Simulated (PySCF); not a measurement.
# CF4: spin-spin couplings and electronic excitations at several levels of theory, part 2 of 2

PySCF 2.14.0. Atoms count from 0.

## 11. Ultraviolet spectrum: LDA/def2-SVPD

The job: settings as JSON, then the geometry in Å.

```
{"job": {"kind": "uv", "xc": "LDA", "basis": "def2-SVPD", "ip": true}, "charge": 0, "multiplicity": 1}
F     -0.227032     0.157017    -1.286457
C     -0.000280     0.000071     0.000003
F     -0.772034    -0.957360     0.468186
F      1.261721    -0.322970     0.185268
F     -0.262385     1.123238     0.633000
```

With the program's defaults for keys left out, this is: TDDFT LDA/def2-SVPD, vertical, gas phase, core orbitals frozen in the response.

What it wrote:

```text
coarse grid: 5432 points
cycle   1  E = -434.2164866541  dE =  8.956e-01  |g| = 8.618e-01  |ddm| = 2.568e+00
cycle   2  E = -433.8990930145  dE =  3.174e-01  |g| = 1.690e+00  |ddm| = 1.734e+00
cycle   3  E = -434.3418730118  dE = -4.428e-01  |g| = 3.111e-02  |ddm| = 1.131e+00
cycle   4  E = -434.3419675370  dE = -9.453e-05  |g| = 1.992e-02  |ddm| = 3.357e-02
cycle   5  E = -434.3420292373  dE = -6.170e-05  |g| = 2.134e-03  |ddm| = 1.251e-02
cycle   6  E = -434.3420301377  dE = -9.003e-07  |g| = 4.583e-04  |ddm| = 2.058e-03
final grid: 57624 points
cycle   7  E = -434.3528889163  dE = -3.886e-05  |g| = 3.543e-03  |ddm| = 3.079e-02
cycle   8  E = -434.3528872068  dE =  1.710e-06  |g| = 4.935e-03  |ddm| = 4.827e-03
cycle   9  E = -434.3528906554  dE = -3.449e-06  |g| = 8.214e-04  |ddm| = 3.040e-03
cycle  10  E = -434.3528907713  dE = -1.159e-07  |g| = 1.645e-04  |ddm| = 6.886e-04
cycle  11  E = -434.3528907746  dE = -3.296e-09  |g| = 8.009e-05  |ddm| = 1.283e-04
cycle  12  E = -434.3528907756  dE = -9.995e-10  |g| = 1.242e-05  |ddm| = 5.786e-05
converged SCF energy = -434.3528907756

Static polarisability (au): isotropic 19.901, principal 19.895 19.902 19.906

Singlet excitations
state   eV       nm        f      main configurations
  1  10.9727    113.0   0.00000   H->L 1.00
  2  10.9737    113.0   0.00000   H-1->L 1.00
  3  10.9755    113.0   0.00000   H-2->L 1.00
  4  12.3706    100.2   0.08283   H-3->L 0.96
  5  12.3724    100.2   0.08275   H-4->L 0.95
  6  12.3727    100.2   0.08267   H-5->L 0.95
  7  12.5823     98.5   0.00000   H-1->L+3 0.24, H->L+2 0.22, H-2->L+1 0.15
  8  12.6292     98.2   0.00000   H->L+1 0.51, H-1->L+2 0.18, H-2->L+2 0.15
  9  12.6306     98.2   0.00000   H-2->L+3 0.27, H->L+2 0.25, H-1->L+3 0.21
 10  12.6315     98.2   0.00000   H-1->L+1 0.45, H->L+2 0.21, H-2->L+3 0.16

Triplet excitations (Tamm-Dancoff, eV): 10.8811 10.8821 10.8837 12.2353
Vertical ionisation energy (delta-SCF) = 15.2427 eV
```

Wall time 9.8 s (1 thread, shared host).

Key values: HOMO -10.76 eV, LUMO 0.18 eV; lowest singlet 10.97 eV.

## 12. Ultraviolet spectrum: PBE/def2-SVPD

The job: settings as JSON, then the geometry in Å.

```
{"job": {"kind": "uv", "xc": "PBE", "basis": "def2-SVPD", "ip": true}, "charge": 0, "multiplicity": 1}
F     -0.227032     0.157017    -1.286457
C     -0.000280     0.000071     0.000003
F     -0.772034    -0.957360     0.468186
F      1.261721    -0.322970     0.185268
F     -0.262385     1.123238     0.633000
```

Method: TDDFT PBE/def2-SVPD, vertical, gas phase, core orbitals frozen in the response.

What it wrote:

```text
coarse grid: 5432 points
cycle   1  E = -436.5643892974  dE =  9.136e-01  |g| = 9.100e-01  |ddm| = 2.520e+00
cycle   2  E = -436.2268994628  dE =  3.375e-01  |g| = 1.750e+00  |ddm| = 1.780e+00
cycle   3  E = -436.7023702268  dE = -4.755e-01  |g| = 1.955e-02  |ddm| = 1.175e+00
cycle   4  E = -436.7024120547  dE = -4.183e-05  |g| = 9.789e-03  |ddm| = 2.230e-02
cycle   5  E = -436.7024251192  dE = -1.306e-05  |g| = 2.353e-03  |ddm| = 5.860e-03
cycle   6  E = -436.7024262233  dE = -1.104e-06  |g| = 4.438e-04  |ddm| = 2.222e-03
final grid: 57624 points
cycle   7  E = -436.7770302800  dE = -3.218e-05  |g| = 9.121e-03  |ddm| = 3.606e-02
cycle   8  E = -436.7770039745  dE =  2.631e-05  |g| = 1.589e-02  |ddm| = 1.511e-02
cycle   9  E = -436.7770431513  dE = -3.918e-05  |g| = 3.323e-04  |ddm| = 9.853e-03
cycle  10  E = -436.7770431658  dE = -1.447e-08  |g| = 1.216e-04  |ddm| = 2.817e-04
cycle  11  E = -436.7770431679  dE = -2.111e-09  |g| = 4.952e-05  |ddm| = 1.051e-04
cycle  12  E = -436.7770431683  dE = -3.547e-10  |g| = 1.220e-05  |ddm| = 3.705e-05
converged SCF energy = -436.7770431683

Static polarisability (au): isotropic 19.964, principal 19.958 19.965 19.969

Singlet excitations
state   eV       nm        f      main configurations
  1  10.6592    116.3   0.00000   H->L 1.00
  2  10.6602    116.3   0.00000   H-1->L 1.00
  3  10.6620    116.3   0.00000   H-2->L 1.00
  4  12.0264    103.1   0.08178   H-3->L 0.97
  5  12.0282    103.1   0.08173   H-4->L 0.96
  6  12.0285    103.1   0.08166   H-5->L 0.96
  7  12.2583    101.1   0.00000   H-1->L+3 0.22, H->L+2 0.21, H->L+1 0.15
  8  12.2863    100.9   0.00000   H->L+1 0.41, H-1->L+2 0.21, H-1->L+3 0.16
  9  12.2864    100.9   0.00000   H->L+2 0.31, H-1->L+1 0.31, H->L+3 0.19
 10  12.2872    100.9   0.00000   H-2->L+1 0.30, H->L+3 0.26, H-2->L+2 0.17

Triplet excitations (Tamm-Dancoff, eV): 10.5583 10.5592 10.5609 11.8657
Vertical ionisation energy (delta-SCF) = 14.9179 eV
```

Run time: 14 s. Hardware: 1 thread, shared host.

Key values: HOMO -10.51 eV, LUMO 0.12 eV; lowest singlet 10.66 eV.

## 13. Excited states and response: B3LYP/def2-SVPD

The job: settings as JSON, then the geometry in Å.

```
{"job": {"kind": "uv", "xc": "B3LYP", "basis": "def2-SVPD", "ip": true}, "charge": 0, "multiplicity": 1}
F     -0.227032     0.157017    -1.286457
C     -0.000280     0.000071     0.000003
F     -0.772034    -0.957360     0.468186
F      1.261721    -0.322970     0.185268
F     -0.262385     1.123238     0.633000
```

Level: TDDFT B3LYP/def2-SVPD, vertical, gas phase, core orbitals frozen in the response.

What it wrote:

```text
coarse grid: 5432 points
cycle   1  E = -436.9676024187  dE =  9.549e-01  |g| = 9.750e-01  |ddm| = 2.461e+00
cycle   2  E = -436.7797350295  dE =  1.879e-01  |g| = 1.505e+00  |ddm| = 1.678e+00
cycle   3  E = -437.1293627401  dE = -3.496e-01  |g| = 3.340e-02  |ddm| = 1.014e+00
cycle   4  E = -437.1294949324  dE = -1.322e-04  |g| = 1.839e-02  |ddm| = 3.351e-02
cycle   5  E = -437.1295491168  dE = -5.418e-05  |g| = 1.096e-03  |ddm| = 1.199e-02
cycle   6  E = -437.1295493326  dE = -2.158e-07  |g| = 1.375e-04  |ddm| = 1.259e-03
final grid: 57624 points
cycle   7  E = -437.1818214884  dE = -2.435e-05  |g| = 4.651e-03  |ddm| = 2.848e-02
cycle   8  E = -437.1818190916  dE =  2.397e-06  |g| = 6.148e-03  |ddm| = 5.922e-03
cycle   9  E = -437.1818246031  dE = -5.511e-06  |g| = 3.826e-04  |ddm| = 3.616e-03
cycle  10  E = -437.1818246300  dE = -2.687e-08  |g| = 5.970e-05  |ddm| = 3.555e-04
cycle  11  E = -437.1818246306  dE = -5.789e-10  |g| = 1.963e-05  |ddm| = 4.896e-05
converged SCF energy = -437.1818246306

Static polarisability (au): isotropic 18.967, principal 18.960 18.968 18.972

Singlet excitations
state   eV       nm        f      main configurations
  1  11.7931    105.1   0.00000   H->L 0.99
  2  11.7939    105.1   0.00000   H-1->L 0.99
  3  11.7955    105.1   0.00000   H-2->L 0.99
  4  13.0986     94.7   0.12865   H-3->L 0.95
  5  13.1006     94.6   0.12880   H-4->L 0.94
  6  13.1009     94.6   0.12872   H-5->L 0.94
  7  13.3406     92.9   0.00000   H->L+1 0.46, H-1->L+2 0.14, H-7->L 0.13
  8  13.3415     92.9   0.00000   H-1->L+3 0.26, H-2->L+3 0.24, H-6->L 0.13
  9  13.4382     92.3   0.00000   H-1->L+3 0.18, H->L+1 0.17, H->L+2 0.17
 10  13.4511     92.2   0.00000   H-1->L+1 0.41, H->L+2 0.36

Triplet excitations (Tamm-Dancoff, eV): 11.6473 11.6480 11.6494 12.8062
Vertical ionisation energy (delta-SCF) = 15.6073 eV
```

Run time: 13 s. Hardware: 1 thread, shared host.

Key values: HOMO -12.46 eV, LUMO 0.42 eV; lowest singlet 11.79 eV.

## 14. Ultraviolet spectrum: PBE0/def2-SVPD

The job: settings as JSON, then the geometry in Å.

```
{"job": {"kind": "uv", "xc": "PBE0", "basis": "def2-SVPD", "ip": true}, "charge": 0, "multiplicity": 1}
F     -0.227032     0.157017    -1.286457
C     -0.000280     0.000071     0.000003
F     -0.772034    -0.957360     0.468186
F      1.261721    -0.322970     0.185268
F     -0.262385     1.123238     0.633000
```

Method: TDDFT PBE0/def2-SVPD, vertical, gas phase, core orbitals frozen in the response.

What it wrote:

```text
coarse grid: 5432 points
cycle   1  E = -436.5639762980  dE =  9.545e-01  |g| = 9.351e-01  |ddm| = 2.471e+00
cycle   2  E = -436.4355323285  dE =  1.284e-01  |g| = 1.340e+00  |ddm| = 1.559e+00
cycle   3  E = -436.7148308337  dE = -2.793e-01  |g| = 3.596e-02  |ddm| = 9.178e-01
cycle   4  E = -436.7150003663  dE = -1.695e-04  |g| = 1.636e-02  |ddm| = 3.360e-02
cycle   5  E = -436.7150435575  dE = -4.319e-05  |g| = 8.892e-04  |ddm| = 1.068e-02
cycle   6  E = -436.7150436830  dE = -1.255e-07  |g| = 1.635e-04  |ddm| = 1.037e-03
final grid: 57624 points
cycle   7  E = -436.7707080334  dE = -2.258e-05  |g| = 4.565e-03  |ddm| = 2.521e-02
cycle   8  E = -436.7707056875  dE =  2.346e-06  |g| = 6.064e-03  |ddm| = 6.564e-03
cycle   9  E = -436.7707113353  dE = -5.648e-06  |g| = 9.093e-05  |ddm| = 3.770e-03
cycle  10  E = -436.7707113365  dE = -1.176e-09  |g| = 3.018e-05  |ddm| = 7.857e-05
cycle  11  E = -436.7707113366  dE = -8.026e-11  |g| = 1.953e-05  |ddm| = 2.930e-05
converged SCF energy = -436.7707113366

Static polarisability (au): isotropic 18.697, principal 18.691 18.698 18.702

Singlet excitations
state   eV       nm        f      main configurations
  1  12.1945    101.7   0.00000   H->L 0.98
  2  12.1954    101.7   0.00000   H-1->L 0.98
  3  12.1969    101.7   0.00000   H-2->L 0.98
  4  13.4640     92.1   0.13891   H-3->L 0.92
  5  13.4660     92.1   0.13907   H-4->L 0.90
  6  13.4663     92.1   0.13897   H-5->L 0.90
  7  13.7168     90.4   0.00000   H->L+1 0.43, H-7->L 0.18, H-1->L+2 0.13
  8  13.7175     90.4   0.00000   H-2->L+3 0.23, H-1->L+3 0.23, H-6->L 0.18
  9  13.8674     89.4   0.00000   H-1->L+3 0.17, H->L+1 0.17, H->L+2 0.15
 10  13.8855     89.3   0.00000   H-1->L+1 0.40, H->L+2 0.37

Triplet excitations (Tamm-Dancoff, eV): 12.0273 12.0280 12.0295 13.1135
Vertical ionisation energy (delta-SCF) = 15.6887 eV
```

Run time: 15 s. Hardware: 1 thread, shared host.

Key values: HOMO -12.79 eV, LUMO 0.79 eV; lowest singlet 12.19 eV.

## 15. Comparing the runs: spin-spin couplings

Couplings (Hz), each a mean over the pairs like the one named, with basis size and wall time:

```
                run   F0–C1   F0–F2  functions   time
    BHandHLYP/pcJ-1  -296.2    32.6        135  7.9 s
        B3LYP/pcJ-0  -526.1  -230.2         65  2.9 s
        B3LYP/pcJ-2  -343.4   -33.0        255   21 s
B3LYP/aug-cc-pVTZ-J  -347.3   -29.6        230   17 s
    B3LYP/def2-TZVP  -370.3   -59.7        155  9.3 s
      B3LYP/cc-pVTZ  -314.7   -39.6        150  8.6 s
       B3LYP/6-31G*  -222.0    28.4         70  3.4 s
      measured size   259.2       –          –      –
```

Measured: Jessen and Sauer, arXiv:2312.00705.

## 16. Comparing the runs: electronic excitations

Excitations and ground-state properties, with basis size and wall time:

```
            run  lowest singlet (eV)  brightest (eV)      f  gap (eV)  α (Å³)  μ (D)  functions   time
   HF/def2-SVPD                15.41           16.24  0.187     21.29    2.44   0.00        112  3.6 s
  LDA/def2-SVPD                10.97           12.37  0.083     10.94    2.95   0.00        112  9.8 s
  PBE/def2-SVPD                10.66           12.03  0.082     10.63    2.96   0.00        112   14 s
B3LYP/def2-SVPD                11.79           13.10  0.129     12.89    2.81   0.00        112   13 s
 PBE0/def2-SVPD                12.19           13.47  0.139     13.58    2.77   0.00        112   15 s
```

Measured dipole: 0.00 D (gas; NIST CCCBDB Release 22 (SRD 101), experimental dipoles).

Measured polarisability: 2.82 Å³ (gas; NIST CCCBDB Release 22 (SRD 101), experimental polarizabilities).

## 17. Summary of results

The summary covers parts 1 to 2.

```
                                       quantity                         value
                                    point group                            Td
           rotational constants (main isotopes)          5.77, 5.76, 5.76 GHz
largest coupling of the table (BHandHLYP/pcJ-1)      ¹J(F,C) F0–C1, -296.2 Hz
                  lowest singlet (HF/def2-SVPD)   15.41 eV (80 nm), f = 0.000
       brightest single state of those computed  state 4, 16.24 eV, f = 0.187
                                 lowest triplet                      14.91 eV
        range of J(F0,C1), mean over like pairs           -526.1 to -222.0 Hz
                    range of the lowest singlet             10.66 to 15.41 eV
```

What this shows: Single values in the summary come from the first run of each kind that ended normally (BHandHLYP/pcJ-1; HF/def2-SVPD), which need not be the best level. Of the pairs tabulated at BHandHLYP/pcJ-1, F0–C1 (mean over like pairs) couples most strongly (-296.2 Hz; Fermi contact -261.2 Hz). Density functionals describe couplings to fluorine poorly, F–F couplings above all, so those rows are rough. The one measured coupling, F0–C1, differs from the computed size by 37.0 Hz; vibrational averaging and surroundings are not included. The lowest singlet, at 15.41 eV, is HOMO→LUMO 0.71 and is dark; of the 10 states computed, the strongest absorption comes from states 4 to 6 together at 16.24 eV. The lowest triplet lies 0.50 eV below the lowest singlet (triplets in Tamm-Dancoff, singlets in full TDDFT). The dipole moment, 0.00 D, compares with 0.00 D measured (one conformer here). The polarisability is 14 % below the measured 2.82 Å³. The coupling F0–C1, as a mean over pairs of its kind, runs from -526.1 Hz (B3LYP/pcJ-0) to -222.0 Hz (B3LYP/6-31G*). For the one measured coupling, BHandHLYP/pcJ-1 misses least (37.0 Hz, 7.9 s) and B3LYP/pcJ-0 most (266.9 Hz, 2.9 s). The lowest singlet runs from 10.66 eV (PBE/def2-SVPD) to 15.41 eV (HF/def2-SVPD), while the orbital gap spans 10.63 to 21.29 eV. The lowest state need not be the same one in every run. The runs solved for a few states only, so the brightest column depends on that window. Couplings from bases without tight functions are rough. One molecule ranks no method: errors cancel, and vibration and temperature are missing from all runs.
